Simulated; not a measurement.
# SO+ (quartet): correlated methods under varied settings at distance O1–S2 = 3.035 Å

Aim: run SO+ (quartet) at one geometry under a spread of methods and options, and see what each costs and gives.

The runs use an electronic-structure code, Gaussian basis; the settings change from run to run.

29 further runs of the same task are left out: 5 for a known fault of the program, 18 that didn't finish, 6 set aside as unsound or not needed. Runs told in other sessions of the task aren't counted.

## (1) What is computed

The geometry derives from a PBE0/def2-TZVP stationary point (not a proven minimum). One bond is set to the value named and the two fragments are kept rigid.

2 atoms, charge 1, spin multiplicity 4.

Atoms are counted from 1 here; the program's logs count them from 0.

No contacts short enough for the rule that draws bonds.

## (2) NEVPT4(SD)(7,6)/6-31G

Contents of in.yaml:

```yaml
crystal:
  periodic: [false, false, false]
  atoms:
    - {symbol: O, position_ang: [0.000000, 0.000000, 0.000000]}
    - {symbol: S, position_ang: [0.000000, 0.000000, 3.035000]}
basis:
  gaussian: {orbitals: 6-31G, fitting: {mean_field: def2-universal-jkfit}}
total_charge: 1
magnetization: {spin_polarized: false, initial_magnetization: 3}
correlation: {method: fic_nevpt4_sd, electrons: outside_noble_gas, active_space: {window: {electrons: 7, orbitals: 6}, states: [{multiplicity: 4, weights: [0.5, 0.5, 1]}]}}
```

Launch:

```console
$ dft run in.yaml --threads 1 --pin off --events-out ev --progress --plain --max-ram 2393MiB
```

Log, shortened:

```text
Functional definition: HF
  name "HF"
  cite "Fock, Z. Phys. 61, 126 (1930) doi:10.1007/BF01340294"
  parent pbe
[...]
205 factors; integrals over basis functions are off by at most 4.4e-3 eV
[...]
mean field -12838.72005722 eV, -471.8142597059 hartree, gradient 6.3e-7 eV, S^2 3.750000; 29 other end points of the search recorded, 0 dependent functions left out
reference -12838.72005722 eV, -471.8142597059 hartree; 13, 10 occupied and 9, 12 virtual orbitals, 205 factors
state -12841.57667588 eV, -471.9192385051 hartree
state -12841.43514273 eV, -471.9140372580 hartree
state -12841.43514273 eV, -471.9140372580 hartree
state -12841.57667588 eV, -471.9192385051 hartree; corrected -12843.55920548 eV, -471.9920951243 hartree
state -12841.43514273 eV, -471.9140372580 hartree; corrected -12843.37991903 eV, -471.9855064689 hartree
state -12841.43514273 eV, -471.9140372580 hartree; corrected -12843.37991903 eV, -471.9855064689 hartree
an earlier search ended where averaged states of different weights were degenerate, so these states were given the mean of their weights and the orbitals were optimised with it
Total energy: -12843.42474065 eV, -471.9871536328 hartree
```

Run time: 2.2 s. Hardware: 1 thread of Arm Neoverse V1, shared host.

From the report: 22 determinants; active occupations (of the averaged states) 1.38, 1.38, 1.28, 1.00, 1.00, 0.97.

## (3) CISD/def2-mTZVP

Contents of in.yaml:

```yaml
crystal:
  periodic: [false, false, false]
  atoms:
    - {symbol: O, position_ang: [0.000000, 0.000000, 0.000000]}
    - {symbol: S, position_ang: [0.000000, 0.000000, 3.035000]}
basis:
  gaussian: {orbitals: def2-mTZVP}
total_charge: 1
magnetization: {spin_polarized: false, initial_magnetization: 3}
correlation: {active_space: {ras: {orbitals: [4, 3, 33], electrons: 11, max_holes: 2, max_particles: 2}, fixed_orbitals: true}}
```

The command is unchanged.

Log, shortened:

```text
Functional definition: HF
  name "HF"
  cite "Fock, Z. Phys. 61, 126 (1930) doi:10.1007/BF01340294"
  parent pbe
[...]
402 factors; integrals over basis functions are off by at most 2.9e-4 eV
[...]
mean field -12840.22356325 eV, -471.8695125334 hartree, gradient 6.9e-7 eV, S^2 3.750000; 29 other end points of the search recorded, 0 dependent functions left out
reference -12840.22356325 eV, -471.8695125334 hartree; 13, 10 occupied and 33, 36 virtual orbitals, 402 factors
state -12846.47684689 eV, -472.0993164685 hartree
Total energy: -12846.47684689 eV, -472.0993164685 hartree
```

Run time: 14 s. Hardware: 1 thread of Arm Neoverse V1, shared host.

From the report: 59,786 determinants.

## (4) CCSD on UHF/STO-3G

Contents of in.yaml:

```yaml
crystal:
  periodic: [false, false, false]
  atoms:
    - {symbol: O, position_ang: [0.000000, 0.000000, 0.000000]}
    - {symbol: S, position_ang: [0.000000, 0.000000, 3.035000]}
basis:
  gaussian: {orbitals: STO-3G}
total_charge: 1
magnetization: {spin_polarized: true, initial_magnetization: 3}
correlation: {method: ccsd, electrons: outside_noble_gas}
scf: {lower_state_search: off}
```

The command is unchanged.

Log, shortened:

```text
Functional definition: HF
  name "HF"
  cite "Fock, Z. Phys. 61, 126 (1930) doi:10.1007/BF01340294"
  parent pbe
[...]
155 factors; integrals over basis functions are off by at most 6.9e-6 eV
[...]
mean field -12696.73816790 eV, -466.5965215119 hartree, gradient 7.4e-7 eV, S^2 3.750000; 0 other end points of the search recorded, 0 dependent functions left out
6 core orbitals not correlated: weight in the atoms' cores, before any rotation towards them, 1.000 or more for the frozen orbitals, at most 0.000 for the correlated occupied ones
reference -12696.73816790 eV, -466.5965215119 hartree; 7, 4 occupied and 1, 4 virtual orbitals, 155 factors
second order -0.25764982 eV of doubles, -0.00000000 eV of singles
cycle   1  -0.36997033 eV  change   -1.1e-1 eV  update   4.0e-2
[...]
cycle  45  -0.90111450 eV  change   -1.6e-6 eV  update   6.2e-6
WARN: these amplitudes may be one of several solutions (largest doubles amplitude 0.84, level shift 0.00 eV)
Total energy: -12697.63928240 eV, -466.6296368591 hartree
Checks for a lower state left out: stability, starts, cluster_reference, orbital_swaps, neighbouring_geometries, increment
```

It took 0.15 s on 1 thread of Arm Neoverse V1, shared host.

From the report: ⟨S²⟩ of the determinant 3.750 (pure quartet: 3.75); correlation -0.9011 eV; T1 0.003; largest double amplitude 0.84. The report flags that the cluster equations may have other roots.

## (5) HF (UHF)/6-31G

Contents of in.yaml:

```yaml
crystal:
  periodic: [false, false, false]
  atoms:
    - {symbol: O, position_ang: [0.000000, 0.000000, 0.000000]}
    - {symbol: S, position_ang: [0.000000, 0.000000, 3.035000]}
basis:
  gaussian: {orbitals: 6-31G}
total_charge: 1
magnetization: {spin_polarized: true, initial_magnetization: 3}
hamiltonian: {xc: hf}
output: {forces: true, orbitals: {seedname: orbitals}}
```

Same command.

Log, shortened:

```text
Functional definition: HF
  name "HF"
  cite "Fock, Z. Phys. 61, 126 (1930) doi:10.1007/BF01340294"
  parent pbe
[...]
215 factors; integrals over basis functions are off by at most 2.6e-4 eV
[...]
mean field -12840.51961267 eV, -471.8803921488 hartree, gradient 6.9e-6 eV, S^2 4.750577; 17 other end points of the search recorded, 0 dependent functions left out
[...]
reference -12840.51961267 eV, -471.8803921488 hartree; 13, 10 occupied and 9, 12 virtual orbitals, 215 factors
Total energy: -12840.51961267 eV, -471.8803921488 hartree
Atom 0 at     0.000000     0.000000     0.000000 Å, force    -0.000000     0.000000    -0.027937 eV/Å
Atom 1 at     0.000000     0.000000     3.035000 Å, force     0.000000    -0.000000     0.027937 eV/Å
Dipole moment:     0.000000     0.000000     0.929175 e Å
```

It took 1.1 s on 1 thread of Arm Neoverse V1, shared host.

From the report: ⟨S²⟩ of the determinant 4.751 (pure quartet: 3.75). The determinant of HF (⟨S²⟩ 4.75) is far from a pure spin state, so its energy mixes those of several spin states; that is harmless only where they are near-degenerate.

## (6) BCCD on UHF/6-31G*

Contents of in.yaml:

```yaml
crystal:
  periodic: [false, false, false]
  atoms:
    - {symbol: O, position_ang: [0.000000, 0.000000, 0.000000]}
    - {symbol: S, position_ang: [0.000000, 0.000000, 3.035000]}
basis:
  gaussian: {orbitals: "6-31G*"}
total_charge: 1
magnetization: {spin_polarized: true, initial_magnetization: 3}
correlation: {method: bccd, electrons: valence}
accuracy: high
```

Same command.

Log, shortened:

```text
Functional definition: HF
  name "HF"
  cite "Fock, Z. Phys. 61, 126 (1930) doi:10.1007/BF01340294"
  parent pbe
[...]
492 factors; integrals over basis functions are off by at most 2.9e-9 eV
[...]
mean field -12840.83573570 eV, -471.8920094559 hartree, gradient 1.7e-8 eV, S^2 4.757372; 45 other end points of the search recorded, 0 dependent functions left out
determinant -12840.83573570 eV, -471.8920094559 hartree, with singles and doubles -12846.47862670 eV, -472.0993818754 hartree
determinant -12840.75278575 eV, -471.8889611013 hartree, with singles and doubles -12846.24102679 eV, -472.0906502397 hartree
determinant -12840.67515317 eV, -471.8861081569 hartree, with singles and doubles -12846.22858630 eV, -472.0901930601 hartree
determinant -12840.67411343 eV, -471.8860699468 hartree, with singles and doubles -12846.28079172 eV, -472.0921115737 hartree
[...]
determinant -12840.52986429 eV, -471.8807688888 hartree, with singles and doubles -12846.09063115 eV, -472.0851233016 hartree
determinant -12840.45833383 eV, -471.8781401930 hartree, with singles and doubles -12846.03045928 eV, -472.0829120262 hartree
determinant -12840.45354253 eV, -471.8779641161 hartree, with singles and doubles -12846.02540463 eV, -472.0827262715 hartree
6 core orbitals not correlated: weight in the atoms' cores, before any rotation towards them, 1.000 or more for the frozen orbitals, at most 0.000 for the correlated occupied ones
reference -12840.83573570 eV, -471.8920094559 hartree; 7, 4 occupied and 21, 24 virtual orbitals, 492 factors
second order -4.39621417 eV of doubles, -0.00000000 eV of singles
cycle   1  -5.74781468 eV  change    2.1e-3 eV  update   3.8e-3
[...]
cycle  38  -5.75524219 eV  change   3.4e-10 eV  update  3.7e-10
WARN: the results are in doubt because among natural orbitals the method converges to other amplitudes
Total energy: -12846.59097789 eV, -472.1035107052 hartree
In doubt: among natural orbitals the method converges to other amplitudes
```

Run time: 19 s. Hardware: 1 thread of Arm Neoverse V1, shared host.

From the report: ⟨S²⟩ of the determinant 4.757 (pure quartet: 3.75); correlation -5.7552 eV; largest double amplitude 0.40. The determinant of BCCD (⟨S²⟩ 4.76) is far from a pure spin state, so its energy mixes those of several spin states; that is harmless only where they are near-degenerate. The program marks this result as in doubt; its last lines say why.

## (7) BCCD(T)/def2-SVP

Contents of in.yaml:

```yaml
crystal:
  periodic: [false, false, false]
  atoms:
    - {symbol: O, position_ang: [0.000000, 0.000000, 0.000000]}
    - {symbol: S, position_ang: [0.000000, 0.000000, 3.035000]}
basis:
  gaussian: {orbitals: def2-SVP}
total_charge: 1
magnetization: {spin_polarized: false, initial_magnetization: 3}
hamiltonian: {xc: {name: B3LYP}}
correlation: {method: bccd_t, electrons: outside_noble_gas}
output: {forces: true}
```

Same command.

Log, shortened:

```text
Functional definition: B3LYP
  name "B3LYP"
  cite "Stephens, Devlin, Chabalowski & Frisch, J. Phys. Chem. 98, 11623 (1994) doi:10.1021/j100096a001"
  cite "Becke, Phys. Rev. A 38, 3098 (1988) doi:10.1103/PhysRevA.38.3098"
  cite "Lee, Yang & Parr, Phys. Rev. B 37, 785 (1988) doi:10.1103/PhysRevB.37.785"
  cite "Vosko, Wilk & Nusair, Can. J. Phys. 58, 1200 (1980) doi:10.1139/p80-159"
[...]
289 factors; integrals over basis functions are off by at most 1.2e-4 eV
[...]
mean field -12858.77900347 eV, -472.5514123841 hartree, gradient 1.6e-6 eV, S^2 3.750000; 8 other end points of the search recorded, 0 dependent functions left out
[...]
unrestricted determinant -12836.04281914 eV, -471.7158730211 hartree, S^2 4.7853
6 core orbitals not correlated: weight in the atoms' cores, before any rotation towards them, 1.000 or more for the frozen orbitals, at most 0.000 for the correlated occupied ones
reference -12831.05235152 eV, -471.5324767188 hartree; 7, 4 occupied and 19, 22 virtual orbitals, 289 factors
second order -8.48449498 eV of doubles, -0.57828482 eV of singles
cycle   1  -7.59826928 eV  change    -1.5e0 eV  update   1.3e-1
[...]
cycle  56  -9.90603646 eV  change   -1.1e-7 eV  update   9.2e-8
perturbative correction -1.59567448 eV, -0.0586399556 hartree
WARN: the results are in doubt because among natural orbitals the method converges to other amplitudes
[...]
Total energy: -12842.55406246 eV, -471.9551567996 hartree
Atom 0 at     0.000000     0.000000     0.000000 Å, force     0.000000    -0.000000    -1.066609 eV/Å
Atom 1 at     0.000000     0.000000     3.035000 Å, force    -0.000000    -0.000000     1.066609 eV/Å
Dipole moment:    -0.000000     0.000000     1.110912 e Å
In doubt: among natural orbitals the method converges to other amplitudes
```

Run time: 8.5 s. Hardware: 1 thread of Arm Neoverse V1, shared host.

From the report: correlation -11.5017 eV; largest double amplitude 0.61. Mind the lines of doubt at the end of the log.

## (8) HF (ROHF)/6-31++G**

Contents of in.yaml:

```yaml
crystal:
  periodic: [false, false, false]
  atoms:
    - {symbol: O, position_ang: [0.000000, 0.000000, 0.000000]}
    - {symbol: S, position_ang: [0.000000, 0.000000, 3.035000]}
basis:
  gaussian: {orbitals: "6-31++G**"}
total_charge: 1
magnetization: {spin_polarized: false, initial_magnetization: 3}
hamiltonian: {xc: hf}
scf: {lower_state_search: full}
output: {forces: true, orbitals: {seedname: orbitals}}
```

The command is unchanged.

Log, shortened:

```text
Functional definition: HF
  name "HF"
  cite "Fock, Z. Phys. 61, 126 (1930) doi:10.1007/BF01340294"
  parent pbe
[...]
357 factors; integrals over basis functions are off by at most 5.3e-4 eV
[...]
mean field -12838.85415953 eV, -471.8191878749 hartree, gradient 3.7e-6 eV, S^2 3.750000; 21 other end points of the search recorded, 0 dependent functions left out
[...]
reference -12838.85415953 eV, -471.8191878749 hartree; 13, 10 occupied and 29, 32 virtual orbitals, 357 factors
Total energy: -12838.85415953 eV, -471.8191878749 hartree
Atom 0 at     0.000000     0.000000     0.000000 Å, force    -0.000000     0.000000     0.580490 eV/Å
Atom 1 at     0.000000     0.000000     3.035000 Å, force    -0.000000    -0.000000    -0.580490 eV/Å
Dipole moment:    -0.000000     0.000000     0.817982 e Å
```

Run time: 2.3 s. Hardware: 1 thread of Arm Neoverse V1, shared host.

(Part 1 of 2 ends here.)
